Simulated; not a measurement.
**BNH (doublet): one geometry, many settings at angle B1–N2–H3 = 120.1°**

What do other methods and options give for BNH (doublet) at this geometry, and how long do they take?

Computed with an electronic-structure code, Gaussian basis. Level: the settings change from run to run.

15 further runs of the same task are left out: 2 for a known fault of the program, 1 for a mislabelled method, 8 that didn't finish, 4 set aside as unsound or not needed.

**1. The geometry**

The geometry derives from a PBE0/def2-TZVP stationary point (not a proven minimum). One angle is set to the value named; bond lengths are kept.

3 atoms, charge 0, spin multiplicity 2.

Atoms are counted from 1 here; the program's logs count them from 0.

Bond lengths: B1–N2 1.234 Å, N2–H3 0.993 Å. Angles: B1–N2–H3 120.1°.

Coordinates:

```xyz
3
charge 0, multiplicity 2
B     0.33870    0.00000    0.65497
N    -0.27714    0.00000   -0.41386
H     0.21843    0.00000   -1.27394
```

**2. BCCD(T)/6-31G**

Input file in.yaml:

```yaml
crystal:
  periodic: [false, false, false]
  atoms:
    - {symbol: B, position_ang: [0.338700, 0.000000, 0.654965]}
    - {symbol: N, position_ang: [-0.277142, 0.000000, -0.413857]}
    - {symbol: H, position_ang: [0.218427, 0.000000, -1.273940]}
basis:
  gaussian: {orbitals: 6-31G}
magnetization: {spin_polarized: true, initial_magnetization: 1}
hamiltonian: {xc: {name: PBE}}
correlation: {method: bccd_t, electrons: valence}
```

Run with:

```sh
$ dft run in.yaml --threads 1 --pin off --events-out ev --progress --plain --max-ram 2393MiB
```

What it wrote (excerpt; [...] marks lines left out):

```text
Functional definition: PBE
  name "PBE"
  cite "Perdew, Burke & Ernzerhof, Phys. Rev. Lett. 77, 3865 (1996) doi:10.1103/PhysRevLett.77.3865"
  parent pbe
[...]
290 factors; integrals over basis functions are off by at most 2.5e-4 eV
[...]
mean field -2176.00803041 eV, -79.9668201665 hartree, gradient 7.7e-7 eV, S^2 0.761963; 0 other end points of the search recorded, 0 dependent functions left out
2 core orbitals not correlated: weight in the atoms' cores, before any rotation towards them, 1.000 or more for the frozen orbitals, at most 0.000 for the correlated occupied ones
reference -2165.50173932 eV, -79.5807210901 hartree; 5, 4 occupied and 13, 14 virtual orbitals, 290 factors
second order -4.64071312 eV of doubles, -0.25987118 eV of singles
cycle   1  -4.43254196 eV  change    4.5e-1 eV  update   1.1e-1
[...]
cycle  13  -4.77509960 eV  change   -4.6e-6 eV  update   1.0e-5
perturbative correction -0.21261632 eV, -0.0078135057 hartree
Total energy: -2170.48945524 eV, -79.7640162696 hartree
```

Run time: 0.97 s. Hardware: 1 thread of Arm Neoverse V1, shared host.

From the report: ⟨S²⟩ of the determinant 0.762 (pure doublet: 0.75); correlation -4.9877 eV; largest double amplitude 0.09.

**3. NEVPT4(SD)(7,6)/6-31G**

Input file in.yaml:

```yaml
crystal:
  periodic: [false, false, false]
  atoms:
    - {symbol: B, position_ang: [0.338700, 0.000000, 0.654965]}
    - {symbol: N, position_ang: [-0.277142, 0.000000, -0.413857]}
    - {symbol: H, position_ang: [0.218427, 0.000000, -1.273940]}
basis:
  gaussian: {orbitals: 6-31G}
magnetization: {spin_polarized: false, initial_magnetization: 1}
correlation: {method: fic_nevpt4_sd, electrons: outside_noble_gas, active_space: {window: {electrons: 7, orbitals: 6}}}
accuracy: high
```

The command is unchanged.

What it wrote:

```text
Functional definition: HF
  name "HF"
  cite "Fock, Z. Phys. 61, 126 (1930) doi:10.1007/BF01340294"
  parent pbe
  exchange = exact_x
  correlation = 0
481 factors; integrals over basis functions are off by at most 3.1e-9 eV
mean field evaluation 1: about -2162.4177 eV, gradient 3.3e1 eV
mean field evaluation 2: about -2162.4203 eV, gradient 3.3e1 eV
mean field evaluation 4: about -2165.5768 eV, gradient 4.3e0 eV
mean field evaluation 8: about -2165.7692 eV, gradient 1.8e-1 eV
mean field evaluation 16: about -2163.3798 eV, gradient 6.4e0 eV
mean field evaluation 32: about -2163.5800 eV, gradient 1.3e-8 eV
mean field -2165.76983551 eV, -79.5905734435 hartree, gradient 2.9e-8 eV, S^2 0.750000; 6 other end points of the search recorded, 0 dependent functions left out
reference -2165.76983551 eV, -79.5905734435 hartree; 7, 6 occupied and 13, 14 virtual orbitals, 481 factors
state -2167.66383737 eV, -79.6601767280 hartree
state -2167.66383737 eV, -79.6601767280 hartree; corrected -2170.47397715 eV, -79.7634474602 hartree
Total energy: -2170.47397715 eV, -79.7634474602 hartree
```

It took 1 s on 1 thread of Arm Neoverse V1, shared host.

From the report: 152 determinants; active occupations 2.00, 1.94, 1.94, 1.00, 0.07, 0.06.

**4. CASSCF(3,3)/def2-mTZVP**

Input file in.yaml:

```yaml
crystal:
  periodic: [false, false, false]
  atoms:
    - {symbol: B, position_ang: [0.338700, 0.000000, 0.654965]}
    - {symbol: N, position_ang: [-0.277142, 0.000000, -0.413857]}
    - {symbol: H, position_ang: [0.218427, 0.000000, -1.273940]}
basis:
  gaussian: {orbitals: def2-mTZVP}
magnetization: {spin_polarized: false, initial_magnetization: 1}
correlation: {active_space: {window: {electrons: 3, orbitals: 3}, states: [{multiplicity: 2, weights: [1, 1]}]}}
scf: {lower_state_search: off}
```

Launched as before.

What it wrote:

```text
Functional definition: HF
  name "HF"
  cite "Fock, Z. Phys. 61, 126 (1930) doi:10.1007/BF01340294"
  parent pbe
  exchange = exact_x
  correlation = 0
these checks for a lower state are left out or cut short: stability, starts, cluster_reference, orbital_swaps, neighbouring_geometries, increment
656 factors; integrals over basis functions are off by at most 2.0e-7 eV
mean field evaluation 1: about -2163.6641 eV, gradient 3.8e1 eV
mean field evaluation 2: about -2163.6654 eV, gradient 3.8e1 eV
mean field evaluation 4: about -2167.2320 eV, gradient 5.1e0 eV
mean field evaluation 8: about -2167.4664 eV, gradient 2.5e-1 eV
mean field -2167.46750305 eV, -79.6529615749 hartree, gradient 9.4e-6 eV, S^2 0.750000; 0 other end points of the search recorded, 0 dependent functions left out
reference -2167.46750305 eV, -79.6529615749 hartree; 7, 6 occupied and 34, 35 virtual orbitals, 656 factors
state -2167.14908187 eV, -79.6412598125 hartree
state -2165.32051118 eV, -79.5740610788 hartree
Total energy: -2166.23479653 eV, -79.6076604456 hartree
Checks for a lower state left out: stability, starts, cluster_reference, orbital_swaps, neighbouring_geometries, increment
```

Wall time 0.39 s (1 thread of Arm Neoverse V1, shared host).

From the report: 9 determinants; active occupations (of the averaged states) 1.50, 1.47, 0.03.

**5. CISD/x2c-TZVPPall**

Input file in.yaml:

```yaml
crystal:
  periodic: [false, false, false]
  atoms:
    - {symbol: B, position_ang: [0.338700, 0.000000, 0.654965]}
    - {symbol: N, position_ang: [-0.277142, 0.000000, -0.413857]}
    - {symbol: H, position_ang: [0.218427, 0.000000, -1.273940]}
basis:
  gaussian: {orbitals: x2c-TZVPPall, fitting: {mean_field: def2-universal-jkfit}}
magnetization: {spin_polarized: false, initial_magnetization: 1}
correlation: {active_space: {ras: {orbitals: [4, 1, 69], electrons: 9, max_holes: 2, max_particles: 2}, fixed_orbitals: true}}
```

Same command.

What it wrote:

```text
Functional definition: HF
  name "HF"
  cite "Fock, Z. Phys. 61, 126 (1930) doi:10.1007/BF01340294"
  parent pbe
  exchange = exact_x
  correlation = 0
170 factors; integrals over basis functions are off by at most 8.4e-1 eV
mean field evaluation 1: about -2164.9399 eV, gradient 3.8e1 eV
mean field evaluation 2: about -2165.5729 eV, gradient 3.3e1 eV
mean field evaluation 4: about -2168.6715 eV, gradient 1.6e0 eV
mean field evaluation 8: about -2168.7081 eV, gradient 9.0e-7 eV
mean field evaluation 16: about -2168.7081 eV, gradient 2.3e-6 eV
mean field evaluation 32: about -2166.7672 eV, gradient 1.0e-1 eV
mean field -2168.70808019 eV, -79.6985519440 hartree, gradient 9.0e-7 eV, S^2 0.750000; 6 other end points of the search recorded, 0 dependent functions left out
reference -2168.70808019 eV, -79.6985519440 hartree; 7, 6 occupied and 69, 70 virtual orbitals, 170 factors
state -2175.91383998 eV, -79.9633587320 hartree
Total energy: -2175.91383998 eV, -79.9633587320 hartree
Relativity: scalar
```

It took 8 s on 1 thread of Arm Neoverse V1, shared host; peak memory 0.25 GiB.

From the report: 103,044 determinants.

**6. CISD/def2-SVPD**

Input file in.yaml:

```yaml
crystal:
  periodic: [false, false, false]
  atoms:
    - {symbol: B, position_ang: [0.338700, 0.000000, 0.654965]}
    - {symbol: N, position_ang: [-0.277142, 0.000000, -0.413857]}
    - {symbol: H, position_ang: [0.218427, 0.000000, -1.273940]}
basis:
  gaussian: {orbitals: def2-SVPD}
magnetization: {spin_polarized: false, initial_magnetization: 1}
correlation: {active_space: {ras: {orbitals: [4, 1, 41], electrons: 9, max_holes: 2, max_particles: 2}, fixed_orbitals: true}}
```

Same command.

What it wrote:

```text
Functional definition: HF
  name "HF"
  cite "Fock, Z. Phys. 61, 126 (1930) doi:10.1007/BF01340294"
  parent pbe
  exchange = exact_x
  correlation = 0
472 factors; integrals over basis functions are off by at most 1.0e-3 eV
mean field evaluation 1: about -2161.9452 eV, gradient 3.4e1 eV
mean field evaluation 2: about -2161.9462 eV, gradient 3.4e1 eV
mean field evaluation 4: about -2165.1514 eV, gradient 4.2e0 eV
mean field evaluation 8: about -2165.3241 eV, gradient 2.0e-1 eV
mean field evaluation 16: about -2164.2345 eV, gradient 1.5e1 eV
mean field evaluation 32: about -2163.2487 eV, gradient 8.3e-1 eV
mean field -2165.32478397 eV, -79.5742181012 hartree, gradient 2.4e-6 eV, S^2 0.750000; 6 other end points of the search recorded, 0 dependent functions left out
reference -2165.32478397 eV, -79.5742181012 hartree; 7, 6 occupied and 41, 42 virtual orbitals, 472 factors
state -2171.59158895 eV, -79.8045189363 hartree
Total energy: -2171.59158895 eV, -79.8045189363 hartree
```

It took 2.3 s on 1 thread of Arm Neoverse V1, shared host.

From the report: 36,728 determinants.

**7. The runs in one table**

Where basis and cores are those of an earlier FCI/6-31G run (-2170.5662 eV), and the state is the same kind, the miss against it is given.

| level | correlated | functions | energy (eV) | from FCI (meV) | time |
| --- | --- | --- | --- | --- | --- |
| BCCD(T)/6-31G (on PBE orbitals) | valence | 20 | -2170.4895 | 76.7 | 0.97 s |
| NEVPT4(SD)(7,6)/6-31G | outside noble gas | 20 | -2170.4740 | 92.2 | 1 s |
| CASSCF(3,3)/def2-mTZVP (mean of several states) |  | 41 | -2166.2348 |  | 0.39 s |
| CISD/x2c-TZVPPall | valence | 76 | -2175.9138 |  | 8 s |
| CISD/def2-SVPD | outside noble gas | 48 | -2171.5916 |  | 2.3 s |

**8. What came out**

```
quantity                                                    value
    runs                                                        5
quickest  CASSCF(3,3)/def2-mTZVP (mean of several states), 0.39 s
 slowest                                   CISD/x2c-TZVPPall, 8 s
```

Total energies in different bases, with other cores or another treatment of relativity can't be set against each other. CISD/x2c-TZVPPall took 21 times as long as CASSCF(3,3)/def2-mTZVP (mean of several states); the jobs differ in more than the method. Among the correlated runs with a miss given, it spans +77 to +92 meV. Cores frozen from Kohn-Sham orbitals shift the total energy.
